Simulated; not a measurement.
# AlNH (doublet): from Hartree-Fock to the top rungs at distance Al1–H3 = 1.743 Å, cc-pVDZ, part 2 of 2

Gaussian basis; cc-pVDZ, core rule «outside noble gas», up to 6 orbitals frozen.

### 12 CASSCF and MRCISD+Q, 9 electrons in 9 orbitals

The input, in.yaml:

```yaml
crystal:
  periodic: [false, false, false]
  atoms:
    - {symbol: Al, position_ang: [0.000000, 0.000000, -0.003469]}
    - {symbol: N, position_ang: [0.000000, 0.000000, -1.736063]}
    - {symbol: H, position_ang: [0.000000, 0.000000, 1.739531]}
basis:
  gaussian: {orbitals: cc-pVDZ}
magnetization: {spin_polarized: false, initial_magnetization: 1}
correlation: {method: fic_mrcisd_q, electrons: outside_noble_gas, active_space: {window: {electrons: 9, orbitals: 9}, shells: [{species: Al, l: s, shell: 3}, {species: Al, l: p, shell: 3}, {species: H, l: s, shell: 1}, {species: "N", l: s, shell: 2}, {species: "N", l: p, shell: 2}]}}
```

On the command line:

```bash
$ dft run in.yaml --threads 1 --pin off --events-out ev --progress --plain --max-ram 8192MiB --backend cpu
```

The log of the run, shortened:

```text
Functional definition: HF
  name "HF"
  cite "Fock, Z. Phys. 61, 126 (1930) doi:10.1007/BF01340294"
  parent pbe
[...]
660 factors; integrals over basis functions are off by at most 1.4e-7 eV
[...]
mean field -8076.50162178 eV, -296.8059601511 hartree, gradient 7.2e-6 eV, S^2 0.750000; 6 other end points of the search recorded, 0 dependent functions left out
reference -8076.50162178 eV, -296.8059601511 hartree; 11, 10 occupied and 26, 27 virtual orbitals, 660 factors
state -8079.67601596 eV, -296.9226169855 hartree
contracted CI cycle   1: correlation 0.00000000 eV, 0.0000000000 hartree, residual 1.62e1 eV
contracted CI cycle   2: correlation -3.07879424 eV, -0.1131436013 hartree, residual 3.22e0 eV
contracted CI cycle   3: correlation -3.21430994 eV, -0.1181237115 hartree, residual 7.85e-1 eV
contracted CI cycle   4: correlation -3.22358384 eV, -0.1184645213 hartree, residual 2.22e-1 eV
contracted CI cycle   5: correlation -3.22425813 eV, -0.1184893008 hartree, residual 5.35e-2 eV
contracted CI cycle   6: correlation -3.22429774 eV, -0.1184907564 hartree, residual 1.42e-2 eV
contracted CI cycle   7: correlation -3.22430058 eV, -0.1184908609 hartree, residual 4.46e-3 eV
contracted CI cycle   8: correlation -3.22430084 eV, -0.1184908704 hartree, residual 1.19e-3 eV
state -8079.67601596 eV, -296.9226169855 hartree; corrected -8083.06569652 eV, -297.0471854484 hartree
Total energy: -8083.06569652 eV, -297.0471854484 hartree
Checks for a lower state left out: starts, orbital_swaps
```

It took 6.5 s on 1 thread of AMD EPYC 7R13, shared host; peak memory 0.37 GiB.

From the report: 3,960 determinants; active occupations 1.99, 1.97, 1.93, 1.93, 0.98, 0.08, 0.08, 0.03, 0.02.

### 13 CASSCF and NEVPT2, 9 electrons in 9 orbitals

The input, in.yaml:

```yaml
crystal:
  periodic: [false, false, false]
  atoms:
    - {symbol: Al, position_ang: [0.000000, 0.000000, -0.003469]}
    - {symbol: N, position_ang: [0.000000, 0.000000, -1.736063]}
    - {symbol: H, position_ang: [0.000000, 0.000000, 1.739531]}
basis:
  gaussian: {orbitals: cc-pVDZ}
magnetization: {spin_polarized: false, initial_magnetization: 1}
correlation: {method: sc_nevpt2, electrons: outside_noble_gas, active_space: {window: {electrons: 9, orbitals: 9}, shells: [{species: Al, l: s, shell: 3}, {species: Al, l: p, shell: 3}, {species: H, l: s, shell: 1}, {species: "N", l: s, shell: 2}, {species: "N", l: p, shell: 2}]}}
```

Same command.

The log of the run, shortened:

```text
Functional definition: HF
  name "HF"
  cite "Fock, Z. Phys. 61, 126 (1930) doi:10.1007/BF01340294"
  parent pbe
[...]
660 factors; integrals over basis functions are off by at most 1.4e-7 eV
[...]
mean field -8076.50162178 eV, -296.8059601511 hartree, gradient 7.2e-6 eV, S^2 0.750000; 6 other end points of the search recorded, 0 dependent functions left out
reference -8076.50162178 eV, -296.8059601511 hartree; 11, 10 occupied and 26, 27 virtual orbitals, 660 factors
state -8079.67601596 eV, -296.9226169855 hartree
state -8079.67601596 eV, -296.9226169855 hartree; corrected -8082.34713171 eV, -297.0207786786 hartree
Total energy: -8082.34713171 eV, -297.0207786786 hartree
Checks for a lower state left out: starts, orbital_swaps
```

Wall time 4.5 s (1 thread of AMD EPYC 7R13, shared host).

From the report: 3,960 determinants; active occupations 1.99, 1.97, 1.93, 1.93, 0.98, 0.08, 0.08, 0.03, 0.02.

### 14 Natural occupations

Natural occupations of the CASSCF valence state about the gap (report; correlated orbitals 1 to 9): 1.988, 1.970, 1.933, 1.925, 0.984, 0.077, 0.076, 0.026, 0.020. The count of effectively unpaired electrons, Σ n²(2 − n)², is 1.09; a single determinant of this spin has 1.

### 15 All levels against the top one

The yardstick is RCCSDTQ, where the cluster series has nearly closed. Rows without a time come out of other runs: HF, MP2 and CCSD of CCSD(T), CCSDT of CCSDT(Q), CASSCF and MRCISD of the multireference runs.

Differences are taken before rounding.

| method | energy from the lowest RHF (meV) | from RCCSDTQ (meV) | time |
| --- | --- | --- | --- |
| RHF | 0.0 | +6593.9 |  |
| UHF | -293.6 | +6300.3 |  |
| RMP2 | -5654.5 | +939.4 |  |
| UMP2 | -5066.0 | +1527.9 |  |
| CISD | -5755.8 | +838.1 | 1.4 s |
| RCCSD | -6213.1 | +380.7 |  |
| UCCSD | -6225.8 | +368.0 |  |
| RCCSD(T) | -6514.6 | +79.3 | 2.6 s |
| UCCSD(T) | -6473.0 | +120.9 | 8.5 s |
| BCCD(T) | -6505.4 | +88.4 | 3 s |
| RCCSDT | -6559.0 | +34.8 |  |
| UCCSDT | -6561.8 | +32.1 |  |
| RCCSDT(Q) | -6590.0 | +3.8 | 12 s |
| UCCSDT(Q) | -6610.4 | -16.6 | 20 s |
| RCCSDTQ | -6593.9 | 0 | 26 s (GPU) |
| CASSCF pair | -784.8 | +5809.1 |  |
| NEVPT2 pair | -5599.3 | +994.6 | 1.3 s |
| MRCISD pair | -5895.7 | +698.2 |  |
| MRCISD+Q pair | -6437.8 | +156.0 | 1.9 s |
| CASSCF valence | -3174.5 | +3419.4 |  |
| NEVPT2 valence | -5845.6 | +748.3 | 4.5 s |
| MRCISD valence | -6398.8 | +195.1 |  |
| MRCISD+Q valence | -6564.2 | +29.7 | 6.5 s |

Some runs used a GPU and others CPU threads alone; cost is compared among the CPU runs only.

Among the levels timed on like hardware, those that no quicker one beats, quickest first: NEVPT2 pair (1.3 s, +994.6 meV); CISD (1.4 s, +838.1 meV); MRCISD+Q pair (1.9 s, +156.0 meV); RCCSD(T) (2.6 s, +79.3 meV); MRCISD+Q valence (6.5 s, +29.7 meV); RCCSDT(Q) (12 s, +3.8 meV).

### 16 Outcome

The summary covers parts 1 to 2.

```
                         quantity                                                   value
     RCCSDTQ below the RHF energy                                              -6.5939 eV
                RMP2 from RCCSDTQ                                              +939.4 meV
                UMP2 from RCCSDTQ                                             +1527.9 meV
               RCCSD from RCCSDTQ                                              +380.7 meV
            RCCSD(T) from RCCSDTQ                                               +79.3 meV
            UCCSD(T) from RCCSDTQ                                              +120.9 meV
           RCCSDT(Q) from RCCSDTQ                                                +3.8 meV
           UCCSDT(Q) from RCCSDTQ                                               -16.6 meV
         NEVPT2 pair from RCCSDTQ                                              +994.6 meV
       MRCISD+Q pair from RCCSDTQ                                              +156.0 meV
      NEVPT2 valence from RCCSDTQ                                              +748.3 meV
levels within 1 kcal/mol (43 meV)  RCCSDT, UCCSDT, RCCSDT(Q), UCCSDT(Q), MRCISD+Q valence
                    T1 diagnostic                                                   0.042
   effectively unpaired electrons                                                    1.09
```

What this shows: RCCSD(T) lands +79.3 meV from the yardstick (1.2 % of the correlation energy). CCSD(T) misses by +79.3 meV on the restricted determinant and by +120.9 meV on the unrestricted one; the two need not hold the same state or core. The occupations are near whole numbers, but T1 = 0.042 shows that the orbitals relax strongly. Of the multireference levels listed MRCISD+Q valence comes nearest in total energy (+29.7 meV), which doesn't show that its space is the better one. These misses are within one basis, not against nature; the frozen cores of restricted and unrestricted runs differ, which can shift their rows.

For cost: RCCSDT(Q) gets within 3.8 meV in 12 s; the quickest level in the cost chart, NEVPT2 pair, takes 1.3 s and misses by 994.6 meV.
